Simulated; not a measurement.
# NaB+ (doublet): correlated methods under varied settings at distance B1–Na2 = 2.269 Å

Aim: run NaB+ (doublet) at one geometry under a spread of methods and options, and see what each costs and gives.

The runs use an electronic-structure code, Gaussian basis; the settings change from run to run.

47 further runs of the same task are left out: 16 for a known fault of the program, 28 that didn't finish, 3 set aside as unsound or not needed.

## Step 1: The system

The geometry derives from a PBE0/def2-TZVP stationary point (not a proven minimum). One bond is set to the value named and the two fragments are kept rigid.

2 atoms, charge 1, spin multiplicity 2.

Atoms are counted from 1 here; the program's logs count them from 0.

Bond lengths: B1–Na2 2.269 Å.

## Step 2: BCCD(T) on UHF/def2-SVP

in.yaml reads:

```yaml
crystal:
  periodic: [false, false, false]
  atoms:
    - {symbol: B, position_ang: [0.000000, 0.000000, 0.000000]}
    - {symbol: Na, position_ang: [0.000000, 0.000000, 2.269000]}
basis:
  gaussian: {orbitals: def2-SVP}
total_charge: 1
magnetization: {spin_polarized: true, initial_magnetization: 1}
correlation: {method: bccd_t, electrons: outside_noble_gas}
output: {forces: true}
```

The run is started by

```bash
dft run in.yaml --threads 1 --pin off --events-out ev --progress --plain --max-ram 2393MiB
```

What it wrote (excerpt; [...] marks lines left out):

```text
Functional definition: HF
  name "HF"
  cite "Fock, Z. Phys. 61, 126 (1930) doi:10.1007/BF01340294"
  parent pbe
[...]
279 factors; integrals over basis functions are off by at most 3.4e-4 eV
[...]
mean field -5064.41495945 eV, -186.1138169762 hartree, gradient 2.7e-6 eV, S^2 0.755300; 9 other end points of the search recorded, 0 dependent functions left out
determinant -5064.41495945 eV, -186.1138169762 hartree, with singles and doubles -5065.97059933 eV, -186.1709856871 hartree
determinant -5064.06337725 eV, -186.1008965686 hartree, with singles and doubles -5065.61229472 eV, -186.1578182357 hartree
determinant -5064.41495945 eV, -186.1138169762 hartree, with singles and doubles -5065.94215897 eV, -186.1699405231 hartree
determinant -5064.06337725 eV, -186.1008965686 hartree, with singles and doubles -5065.59943359 eV, -186.1573455978 hartree
6 core orbitals not correlated: weight in the atoms' cores, before any rotation towards them, 1.000 or more for the frozen orbitals, at most 0.000 for the correlated occupied ones
reference -5064.41495945 eV, -186.1138169762 hartree; 2, 1 occupied and 21, 22 virtual orbitals, 279 factors
second order -0.96506337 eV of doubles, -0.00000000 eV of singles
cycle   1  -1.52761533 eV  change   -4.2e-4 eV  update   1.7e-3
[...]
cycle  10  -1.52660367 eV  change   -5.8e-8 eV  update   1.3e-7
perturbative correction -0.02360814 eV, -0.0008675832 hartree
[...]
Total energy: -5065.96517126 eV, -186.1707862095 hartree
Atom 0 at     0.000000     0.000000     0.000000 Å, force     0.000000    -0.000000    -2.165809 eV/Å
Atom 1 at     0.000000     0.000000     2.269000 Å, force     0.000000     0.000000     2.165809 eV/Å
Dipole moment:    -0.000000     0.000000     0.444938 e Å
```

Wall time 1.1 s (1 thread of Arm Neoverse V1, shared host).

From the report: ⟨S²⟩ of the determinant 0.755 (pure doublet: 0.75); correlation -1.5502 eV; largest double amplitude 0.11.

## Step 3: CASCI(3,2)/cc-pVDZ

in.yaml reads:

```yaml
crystal:
  periodic: [false, false, false]
  atoms:
    - {symbol: B, position_ang: [0.000000, 0.000000, 0.000000]}
    - {symbol: Na, position_ang: [0.000000, 0.000000, 2.269000]}
basis:
  gaussian: {orbitals: cc-pVDZ}
total_charge: 1
magnetization: {spin_polarized: false, initial_magnetization: 1}
correlation: {active_space: {window: {electrons: 3, orbitals: 2}, fixed_orbitals: true}}
accuracy: high
scf: {lower_state_search: light}
output: {forces: true}
```

Launched as before.

What it wrote (excerpt; [...] marks lines left out):

```text
Functional definition: HF
  name "HF"
  cite "Fock, Z. Phys. 61, 126 (1930) doi:10.1007/BF01340294"
  parent pbe
[...]
619 factors; integrals over basis functions are off by at most 3.4e-9 eV
[...]
mean field -5066.70641631 eV, -186.1980264623 hartree, gradient 1.7e-8 eV, S^2 0.750000; 7 other end points of the search recorded, 0 dependent functions left out
reference -5066.70641631 eV, -186.1980264623 hartree; 8, 7 occupied and 24, 25 virtual orbitals, 619 factors
state -5066.70641631 eV, -186.1980264623 hartree
[...]
Total energy: -5066.70641631 eV, -186.1980264623 hartree
Atom 0 at     0.000000     0.000000     0.000000 Å, force     0.000000     0.000000    -2.250294 eV/Å
Atom 1 at     0.000000     0.000000     2.269000 Å, force    -0.000000    -0.000000     2.250294 eV/Å
Dipole moment:    -0.000000     0.000000     0.383567 e Å
```

Wall time 0.66 s (1 thread of Arm Neoverse V1, shared host).

From the report: 2 determinants; active occupations 2.00, 1.00. With so small a space the active step adds no correlation: the energy is the mean field's.

## Step 4: CCSD(T) on ROHF/6-31++G**

in.yaml reads:

```yaml
crystal:
  periodic: [false, false, false]
  atoms:
    - {symbol: B, position_ang: [0.000000, 0.000000, 0.000000]}
    - {symbol: Na, position_ang: [0.000000, 0.000000, 2.269000]}
basis:
  gaussian: {orbitals: "6-31++G**"}
total_charge: 1
magnetization: {spin_polarized: false, initial_magnetization: 1}
correlation: {method: ccsd_t, electrons: outside_noble_gas}
scf: {omitted_lower_state_checks: [cluster_reference]}
```

Same command.

What it wrote (excerpt; [...] marks lines left out):

```text
Functional definition: HF
  name "HF"
  cite "Fock, Z. Phys. 61, 126 (1930) doi:10.1007/BF01340294"
  parent pbe
[...]
354 factors; integrals over basis functions are off by at most 4.8e-4 eV
[...]
mean field -5066.36954132 eV, -186.1856465350 hartree, gradient 1.0e-6 eV, S^2 0.750000; 7 other end points of the search recorded, 0 dependent functions left out
6 core orbitals not correlated: weight in the atoms' cores, before any rotation towards them, 1.000 or more for the frozen orbitals, at most 0.000 for the correlated occupied ones
reference -5066.36954132 eV, -186.1856465350 hartree; 2, 1 occupied and 34, 35 virtual orbitals, 354 factors
second order -1.02172997 eV of doubles, -0.04697850 eV of singles
cycle   1  -1.38299797 eV  change   -3.1e-1 eV  update   5.8e-2
[...]
cycle  11  -1.61588568 eV  change    3.7e-7 eV  update   1.2e-6
perturbative correction -0.02519695 eV, -0.0009259710 hartree
Total energy: -5068.01062396 eV, -186.2459552095 hartree
Checks for a lower state left out: cluster_reference
```

Wall time 0.57 s (1 thread of Arm Neoverse V1, shared host).

From the report: correlation -1.6411 eV; T1 0.027; largest double amplitude 0.10.

## Step 5: BCCD(T)/cc-pVDZ

in.yaml reads:

```yaml
crystal:
  periodic: [false, false, false]
  atoms:
    - {symbol: B, position_ang: [0.000000, 0.000000, 0.000000]}
    - {symbol: Na, position_ang: [0.000000, 0.000000, 2.269000]}
basis:
  gaussian: {orbitals: cc-pVDZ}
total_charge: 1
magnetization: {spin_polarized: true, initial_magnetization: 1}
hamiltonian: {xc: {name: PBE0}}
correlation: {method: bccd_t, electrons: outside_noble_gas}
```

Same command.

What it wrote (excerpt; [...] marks lines left out):

```text
Functional definition: PBE0
  name "PBE0"
  cite "Adamo & Barone, J. Chem. Phys. 110, 6158 (1999) doi:10.1063/1.478522"
  cite "Perdew, Burke & Ernzerhof, Phys. Rev. Lett. 77, 3865 (1996) doi:10.1103/PhysRevLett.77.3865"
  parent pbe
[...]
300 factors; integrals over basis functions are off by at most 3.8e-4 eV
[...]
mean field -5077.71054767 eV, -186.6024208311 hartree, gradient 1.7e-6 eV, S^2 0.752805; 4 other end points of the search recorded, 0 dependent functions left out
6 core orbitals not correlated: weight in the atoms' cores, before any rotation towards them, 1.000 or more for the frozen orbitals, at most 0.000 for the correlated occupied ones
reference -5066.71364932 eV, -186.1982922705 hartree; 2, 1 occupied and 24, 25 virtual orbitals, 300 factors
second order -0.98976796 eV of doubles, -0.02096069 eV of singles
cycle   1  -1.34308992 eV  change   -3.3e-1 eV  update   6.0e-2
[...]
cycle  11  -1.57902838 eV  change   -2.3e-7 eV  update   1.6e-6
perturbative correction -0.02237083 eV, -0.0008221128 hartree
Total energy: -5068.31504853 eV, -186.2571426061 hartree
```

Wall time 1.8 s (1 thread of Arm Neoverse V1, shared host).

From the report: ⟨S²⟩ of the determinant 0.753 (pure doublet: 0.75); correlation -1.6014 eV; largest double amplitude 0.10.

## Step 6: BCCD on ROHF/def2-SVPD

in.yaml reads:

```yaml
crystal:
  periodic: [false, false, false]
  atoms:
    - {symbol: B, position_ang: [0.000000, 0.000000, 0.000000]}
    - {symbol: Na, position_ang: [0.000000, 0.000000, 2.269000]}
basis:
  gaussian: {orbitals: def2-SVPD}
total_charge: 1
magnetization: {spin_polarized: false, initial_magnetization: 1}
correlation: {method: bccd, electrons: outside_noble_gas}
output: {forces: true}
```

Same command.

What it wrote (excerpt; [...] marks lines left out):

```text
Functional definition: HF
  name "HF"
  cite "Fock, Z. Phys. 61, 126 (1930) doi:10.1007/BF01340294"
  parent pbe
[...]
358 factors; integrals over basis functions are off by at most 4.1e-4 eV
[...]
mean field -5064.38814446 eV, -186.1128315434 hartree, gradient 7.8e-6 eV, S^2 0.750000; 7 other end points of the search recorded, 0 dependent functions left out
[...]
determinant -5064.38814446 eV, -186.1128315434 hartree, with singles and doubles -5066.05100510 eV, -186.1739405448 hartree
determinant -5063.98390714 eV, -186.0979760958 hartree, with singles and doubles -5065.70001130 eV, -186.1610417604 hartree
determinant -5064.38814446 eV, -186.1128315434 hartree, with singles and doubles -5066.01893861 eV, -186.1727621229 hartree
determinant -5063.98390714 eV, -186.0979760958 hartree, with singles and doubles -5065.68715262 eV, -186.1605692127 hartree
6 core orbitals not correlated: weight in the atoms' cores, before any rotation towards them, 1.000 or more for the frozen orbitals, at most 0.000 for the correlated occupied ones
reference -5064.38814446 eV, -186.1128315434 hartree; 2, 1 occupied and 30, 31 virtual orbitals, 358 factors
second order -1.00188271 eV of doubles, -0.04974942 eV of singles
cycle   1  -1.63445034 eV  change   -3.7e-3 eV  update   2.8e-3
[...]
cycle  10  -1.63242221 eV  change    2.0e-7 eV  update   2.1e-7
[...]
Total energy: -5066.02056667 eV, -186.1728219531 hartree
Atom 0 at     0.000000     0.000000     0.000000 Å, force    -0.000000    -0.000000    -2.230881 eV/Å
Atom 1 at     0.000000     0.000000     2.269000 Å, force     0.000000     0.000000     2.230881 eV/Å
Dipole moment:     0.000000    -0.000000     0.419974 e Å
```

It took 1.6 s on 1 thread of Arm Neoverse V1, shared host.

From the report: correlation -1.6324 eV; largest double amplitude 0.10.

## Step 7: NEVPT2(1,4)/def2-SVP

in.yaml reads:

```yaml
crystal:
  periodic: [false, false, false]
  atoms:
    - {symbol: B, position_ang: [0.000000, 0.000000, 0.000000]}
    - {symbol: Na, position_ang: [0.000000, 0.000000, 2.269000]}
basis:
  gaussian: {orbitals: def2-SVP}
total_charge: 1
magnetization: {spin_polarized: false, initial_magnetization: 1}
correlation: {method: sc_nevpt2, electrons: valence, active_space: {window: {electrons: 1, orbitals: 4}}}
scf: {lower_state_search: off}
```

Launched as before.

What it wrote (excerpt; [...] marks lines left out):

```text
Functional definition: HF
  name "HF"
  cite "Fock, Z. Phys. 61, 126 (1930) doi:10.1007/BF01340294"
  parent pbe
[...]
279 factors; integrals over basis functions are off by at most 3.4e-4 eV
[...]
mean field -5064.34646555 eV, -186.1112998717 hartree, gradient 4.0e-6 eV, S^2 0.750000; 0 other end points of the search recorded, 0 dependent functions left out
reference -5064.34646555 eV, -186.1112998717 hartree; 8, 7 occupied and 21, 22 virtual orbitals, 279 factors
state -5064.34646555 eV, -186.1112998717 hartree
state -5064.34646555 eV, -186.1112998717 hartree; corrected -5065.40143086 eV, -186.1500691316 hartree
WARN: 3 active orbitals are nearly empty or full. The corrections depend on them more than the energy does, and are more stable in an active space without them
Total energy: -5065.40143086 eV, -186.1500691316 hartree
Checks for a lower state left out: stability, starts, cluster_reference, orbital_swaps, neighbouring_geometries, increment
```

It took 0.18 s on 1 thread of Arm Neoverse V1, shared host.

From the report: 2 determinants; active occupations 1.00, 0.00, 0.00, 0.00. The report marks this result as in doubt.

## Step 8: FCI/cc-pVTZ

in.yaml reads:

```yaml
crystal:
  periodic: [false, false, false]
  atoms:
    - {symbol: B, position_ang: [0.000000, 0.000000, 0.000000]}
    - {symbol: Na, position_ang: [0.000000, 0.000000, 2.269000]}
basis:
  gaussian: {orbitals: cc-pVTZ}
total_charge: 1
magnetization: {spin_polarized: false, initial_magnetization: 1}
correlation: {method: fci, electrons: outside_noble_gas}
```

The command is unchanged.

What it wrote (excerpt; [...] marks lines left out):

```text
Functional definition: HF
  name "HF"
  cite "Fock, Z. Phys. 61, 126 (1930) doi:10.1007/BF01340294"
  parent pbe
[...]
699 factors; integrals over basis functions are off by at most 1.9e-7 eV
[...]
mean field -5066.93992840 eV, -186.2066078736 hartree, gradient 2.4e-6 eV, S^2 0.750000; 7 other end points of the search recorded, 0 dependent functions left out
[...]
determinant -5066.93992840 eV, -186.2066078736 hartree, with singles and doubles -5068.80025553 eV, -186.2749736344 hartree
determinant -5066.53499068 eV, -186.1917266867 hartree, with singles and doubles -5068.46855562 eV, -186.2627838877 hartree
determinant -5066.93992840 eV, -186.2066078736 hartree, with singles and doubles -5068.74390889 eV, -186.2729029335 hartree
determinant -5066.53499068 eV, -186.1917266867 hartree, with singles and doubles -5068.40570988 eV, -186.2604743494 hartree
6 core orbitals not correlated: weight in the atoms' cores, before any rotation towards them, 1.000 or more for the frozen orbitals, at most 0.000 for the correlated occupied ones
reference -5066.93992840 eV, -186.2066078736 hartree; 2, 1 occupied and 56, 57 virtual orbitals, 699 factors
state -5068.79216406 eV, -186.2746762786 hartree
Total energy: -5068.79216406 eV, -186.2746762786 hartree
```

Run time: 4.4 s. Hardware: 1 thread of Arm Neoverse V1, shared host.

From the report: 25,152 determinants, symmetry A1.

## Step 9: BCCD(T) on UHF/6-31++G**

in.yaml reads:

```yaml
crystal:
  periodic: [false, false, false]
  atoms:
    - {symbol: B, position_ang: [0.000000, 0.000000, 0.000000]}
    - {symbol: Na, position_ang: [0.000000, 0.000000, 2.269000]}
basis:
  gaussian: {orbitals: "6-31++G**"}
total_charge: 1
magnetization: {spin_polarized: true, initial_magnetization: 1}
correlation: {method: bccd_t, electrons: valence, diis_vectors: 2}
```

The command is unchanged.

What it wrote (excerpt; [...] marks lines left out):

```text
Functional definition: HF
  name "HF"
  cite "Fock, Z. Phys. 61, 126 (1930) doi:10.1007/BF01340294"
  parent pbe
[...]
354 factors; integrals over basis functions are off by at most 4.8e-4 eV
[...]
mean field -5066.43965219 eV, -186.1882230619 hartree, gradient 4.7e-6 eV, S^2 0.755416; 9 other end points of the search recorded, 0 dependent functions left out
determinant -5066.43965219 eV, -186.1882230619 hartree, with singles and doubles -5068.08822899 eV, -186.2488071418 hartree
determinant -5066.05304758 eV, -186.1740156045 hartree, with singles and doubles -5067.69128465 eV, -186.2342197065 hartree
determinant -5066.43965219 eV, -186.1882230619 hartree, with singles and doubles -5068.04876414 eV, -186.2473568354 hartree
determinant -5066.05304758 eV, -186.1740156045 hartree, with singles and doubles -5067.66145330 eV, -186.2331234243 hartree
2 core orbitals not correlated: weight in the atoms' cores, before any rotation towards them, 1.000 or more for the frozen orbitals, at most 0.000 for the correlated occupied ones
reference -5066.43965219 eV, -186.1882230619 hartree; 6, 5 occupied and 34, 35 virtual orbitals, 354 factors
second order -1.06699298 eV of doubles, -0.00000000 eV of singles
cycle   1  -1.60932839 eV  change   -2.2e-4 eV  update   1.8e-3
[...]
cycle   7  -1.60824928 eV  change   -3.5e-6 eV  update   4.2e-6
perturbative correction -0.02606395 eV, -0.0009578325 hartree
Total energy: -5068.07396542 eV, -186.2482829653 hartree
```

Wall time 3.6 s (1 thread of Arm Neoverse V1, shared host).

From the report: ⟨S²⟩ of the determinant 0.755 (pure doublet: 0.75); correlation -1.6343 eV; largest double amplitude 0.10.

## Step 10: CCSDT on ROHF/def2-SVP

in.yaml reads:

```yaml
crystal:
  periodic: [false, false, false]
  atoms:
    - {symbol: B, position_ang: [0.000000, 0.000000, 0.000000]}
    - {symbol: Na, position_ang: [0.000000, 0.000000, 2.269000]}
basis:
  gaussian: {orbitals: def2-SVP}
total_charge: 1
magnetization: {spin_polarized: false, initial_magnetization: 1}
correlation: {method: ccsdt, electrons: outside_noble_gas}
accuracy: high
```

The command is unchanged.

What it wrote (excerpt; [...] marks lines left out):

```text
Functional definition: HF
  name "HF"
  cite "Fock, Z. Phys. 61, 126 (1930) doi:10.1007/BF01340294"
  parent pbe
[...]
514 factors; integrals over basis functions are off by at most 3.4e-9 eV
[...]
mean field -5064.34652011 eV, -186.1113018765 hartree, gradient 4.1e-8 eV, S^2 0.750000; 7 other end points of the search recorded, 0 dependent functions left out
[...]
determinant -5064.34652011 eV, -186.1113018765 hartree, with singles and doubles -5065.96962391 eV, -186.1709498411 hartree
determinant -5063.95713285 eV, -186.0969921587 hartree, with singles and doubles -5065.61813085 eV, -186.1580327093 hartree
determinant -5064.34652011 eV, -186.1113018765 hartree, with singles and doubles -5065.93956625 eV, -186.1698452425 hartree
determinant -5063.95713285 eV, -186.0969921587 hartree, with singles and doubles -5065.59966269 eV, -186.1573540170 hartree
[...]
6 core orbitals not correlated: weight in the atoms' cores, before any rotation towards them, 1.000 or more for the frozen orbitals, at most 0.000 for the correlated occupied ones
reference -5064.34652011 eV, -186.1113018765 hartree; 2, 1 occupied and 21, 22 virtual orbitals, 514 factors
second order -0.97970321 eV of doubles, -0.04512371 eV of singles
cycle   1  -1.35062450 eV  change   -3.3e-1 eV  update   6.1e-2
[...]
cycle  22  -1.62723727 eV  change  -8.6e-11 eV  update  2.1e-10
Total energy: -5065.97375738 eV, -186.1711017433 hartree
```

Wall time 1.8 s (1 thread of Arm Neoverse V1, shared host).

From the report: correlation -1.6272 eV; T1 0.028; largest double amplitude 0.12.

## Step 11: All runs side by side

 † marks a result that the program doubts.

```csv
level,correlated,functions,energy (eV),time
BCCD(T) on UHF/def2-SVP,outside noble gas,29,-5065.9652,1.1 s
"CASCI(3,2)/cc-pVDZ",,32,-5066.7064,0.66 s
CCSD(T) on ROHF/6-31++G**,outside noble gas,42,-5068.0106,0.57 s
BCCD(T)/cc-pVDZ (on PBE0 orbitals),outside noble gas,32,-5068.3150,1.8 s
BCCD on ROHF/def2-SVPD,outside noble gas,38,-5066.0206,1.6 s
"NEVPT2(1,4)/def2-SVP †",valence,29,-5065.4014,0.18 s
FCI/cc-pVTZ,outside noble gas,64,-5068.7922,4.4 s
BCCD(T) on UHF/6-31++G**,valence,42,-5068.0740,3.6 s
CCSDT on ROHF/def2-SVP,outside noble gas,29,-5065.9738,1.8 s
```

## Step 12: Results

| quantity | value |
| --- | --- |
| runs | 9 |
| quickest | NEVPT2(1,4)/def2-SVP †, 0.18 s |
| slowest | FCI/cc-pVTZ, 4.4 s |

What this shows: Total energies in different bases, with other cores or another treatment of relativity can't be set against each other. FCI/cc-pVTZ took 25 times as long as NEVPT2(1,4)/def2-SVP †; the jobs differ in more than the method.
